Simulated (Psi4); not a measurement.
C2H5O, charge -1, singlet, at the geometry of the source list (a gas-phase anion, which may not be bound at this level); B3LYP5/def2-SVPD in Psi4.

Psi4 was given this input:
```
memory 2 GB

molecule {
-1 1
C     1.12145800   -0.48206800    0.00000000
C    -0.04672300    0.47777600    0.00000000
O    -1.23680600   -0.30935500    0.00000000
H    -1.99334600    0.29984000    0.00000000
H    -0.00416600    1.12582200    0.88693300
H    -0.00416600    1.12582200   -0.88693300
H     1.08187600   -1.11892000    0.88588100
H     1.08187600   -1.11892000   -0.88588100
}

set {
  basis def2-svpd
}

energy('b3lyp5')
print_variables()
```

### Question
Write the output that Psi4 gives for this input, abridged.

### Answer

```
   => Loading Basis Set <=

    Name: DEF2-SVPD
    Role: ORBITAL
    Keyword: BASIS

         ---------------------------------------------------------
                                   SCF
               by Justin Turney, Rob Parrish, Andy Simmonett
                          and Daniel G. A. Smith
                              RKS Reference
         ---------------------------------------------------------

  ==> Geometry <==

    Molecular point group: cs
    Full point group: Cs

    Geometry (in Angstrom), charge = -1, multiplicity = 1:

       Center              X                  Y                   Z               Mass
    ------------   -----------------  -----------------  -----------------  -----------------
         C            1.270732730169    -0.378068612858     0.000000000000    12.000000000000
         C            0.102551730169     0.581775387142     0.000000000000    12.000000000000
         O           -1.087531269831    -0.205355612858     0.000000000000    15.994914619570
         H           -1.844071269831     0.403839387142     0.000000000000     1.007825032230
         H            0.145108730169     1.229821387142     0.886933000000     1.007825032230
         H            0.145108730169     1.229821387142    -0.886933000000     1.007825032230
         H            1.231150730169    -1.014920612858     0.885881000000     1.007825032230
         H            1.231150730169    -1.014920612858    -0.885881000000     1.007825032230

  Running in cs symmetry.

  Rotational constants: A =      1.17571  B =      0.34627  C =      0.29738 [cm^-1]
  Rotational constants: A =  35246.79717  B =  10381.03996  C =   8915.37096 [MHz]
  Nuclear repulsion =   75.034058996990254

  Charge       = -1
  Multiplicity = 1
  Electrons    = 26
  Nalpha       = 13
  Nbeta        = 13

  ==> Algorithm <==

  SCF Algorithm Type is DF.
  DIIS enabled.
  MOM disabled.
  Fractional occupation disabled.
  Guess Type is SAD.
  Energy threshold   = 1.00e-06
  Density threshold  = 1.00e-06
  Integral threshold = 1.00e-12

  ==> Primary Basis <==

  Basis Set: DEF2-SVPD
    Blend: DEF2-SVPD
    Number of shells: 45
    Number of basis functions: 103
    Number of Cartesian functions: 109
    Spherical Harmonics?: true
    Max angular momentum: 2

  ==> DFT Potential <==

   => LibXC <=

    Version 7.1.2
    S. Lehtola, C. Steigemann, M. J. T. Oliveira, and M. A. L. Marques,  SoftwareX 7, 1–5 (2018) (10.1016/j.softx.2017.11.002)

   => Composite Functional: B3LYP5 <=

    B3LYP5 Hyb-GGA Exchange-Correlation Functional

    P. J. Stephens, F. J. Devlin, C. F. Chabalowski, and M. J. Frisch,  J. Phys. Chem. 98, 11623 (1994) (10.1021/j100096a001)

    Deriv               =              1
    GGA                 =           TRUE
    Meta                =          FALSE

    Exchange Hybrid     =           TRUE
    MP2 Hybrid          =          FALSE

   => Exchange Functionals <=

    0.0800   Slater exchange
    0.7200         Becke 88

   => Exact (HF) Exchange <=

    0.2000               HF

   => Correlation Functionals <=

    0.1900   Vosko, Wilk & Nusair (VWN5)
    0.8100   Lee, Yang & Parr

   => LibXC Density Thresholds  <==

    XC_HYB_GGA_XC_B3LYP5:  1.00E-15

   => Molecular Quadrature <=

    Radial Scheme          =       TREUTLER
    Pruning Scheme         =           NONE
    Nuclear Scheme         =       TREUTLER

    Blocking Scheme        =         OCTREE
    BS radius alpha        =              1
    Pruning alpha          =              1
    Radial Points          =             75
    Spherical Points       =            302
    Total Points           =         174113
    Total Blocks           =           1363
    Max Points             =            256
    Max Functions          =            103
    Weights Tolerance      =       1.00E-15

   => Loading Basis Set <=

    Name: (DEF2-SVPD AUX)
    Role: JKFIT
    Keyword: DF_BASIS_SCF

  ==> Integral Setup <==

[...]

    J tasked:                   Yes
    K tasked:                   Yes
    wK tasked:                   No
    Algorithm:                 Core
    Schwarz Cutoff:           1E-12
    Mask sparsity (%):       0.0189
    Fitting Condition:        1E-10

   => Auxiliary Basis Set <=

  Basis Set: (DEF2-SVPD AUX)
    Blend: DEF2-UNIVERSAL-JKFIT
    Number of shells: 105
    Number of basis functions: 317
    Number of Cartesian functions: 371
    Spherical Harmonics?: true
    Max angular momentum: 4

  Minimum eigenvalue in the overlap matrix is 3.3680921496E-04.
  Reciprocal condition number of the overlap matrix is 3.9005418466E-05.
    Using symmetric orthogonalization.

  ==> Pre-Iterations <==

  SCF Guess: Superposition of Atomic Densities via on-the-fly atomic UHF (no occupation information).

   -------------------------
    Irrep   Nso     Nmo
   -------------------------
     A'        66      66
     A"        37      37
   -------------------------
    Total     103     103
   -------------------------

  ==> Iterations <==

                           Total Energy        Delta E     RMS |[F,P]|

   @DF-RKS iter SAD:  -153.62494542754209   -1.53625e+02   0.00000e+00
   @DF-RKS iter   1:  -153.63314294371025   -8.19752e-03   1.30363e-02 ADIIS/DIIS
   @DF-RKS iter   2:  -151.31346478511102    2.31968e+00   2.66365e-02 ADIIS/DIIS
   @DF-RKS iter   3:  -154.15434355347560   -2.84088e+00   2.25528e-03 ADIIS/DIIS
   @DF-RKS iter   4:  -154.16122484154891   -6.88129e-03   2.02135e-03 ADIIS/DIIS
   @DF-RKS iter   5:  -154.17471045702442   -1.34856e-02   7.08565e-04 ADIIS/DIIS
   @DF-RKS iter   6:  -154.17598703248365   -1.27658e-03   9.71822e-05 DIIS
   @DF-RKS iter   7:  -154.17601571142663   -2.86789e-05   2.74003e-05 DIIS
   @DF-RKS iter   8:  -154.17601738149546   -1.67007e-06   1.14252e-05 DIIS
   @DF-RKS iter   9:  -154.17601772585797   -3.44363e-07   9.52180e-07 DIIS
  Energy and wave function converged.

  ==> Post-Iterations <==

   Electrons on quadrature grid:
      Ntotal   =   25.9999919781 ; deviation = -8.022e-06

    Orbital Energies [Eh]
    ---------------------

    Doubly Occupied:

[...]
      10Ap     0.065551

    Virtual:

[...]
    Final Occupation by Irrep:
             Ap   App
    DOCC [    10,    3 ]
    NA   [    10,    3 ]
    NB   [    10,    3 ]

  @DF-RKS Final Energy:  -154.17601772585797

   => Energetics <=

    Nuclear Repulsion Energy =             75.0340589969902538
    One-Electron Energy =                -363.0423353626825360
    Two-Electron Energy =                 151.0929534854793985
    DFT Exchange-Correlation Energy =     -17.2606948456450979
    Empirical Dispersion Energy =           0.0000000000000000
    VV10 Nonlocal Energy =                  0.0000000000000000
    Total Energy =                       -154.1760177258579745

Computation Completed

Properties will be evaluated at   0.000000,   0.000000,   0.000000 [a0]

Properties computed using the SCF density matrix

 Multipole Moments:

 ------------------------------------------------------------------------------------
     Multipole            Electronic (a.u.)      Nuclear  (a.u.)        Total (a.u.)
 ------------------------------------------------------------------------------------

 L = 1.  Multiply by 2.5417464519 to convert [e a0] to [Debye]
 Dipole X            :         -2.5486433            0.8464164           -1.7022269
 Dipole Y            :         -0.0888671            0.7805262            0.6916591
 Dipole Z            :          0.0000000            0.0000000            0.0000000
 Magnitude           :                                                    1.8373810

 ------------------------------------------------------------------------------------

  Variable Map:
  ----------------------------------------------------------------------------
[...]
  Array Variable Map:
  ----------------------------------------------------------------------------
[...]
[...]
```
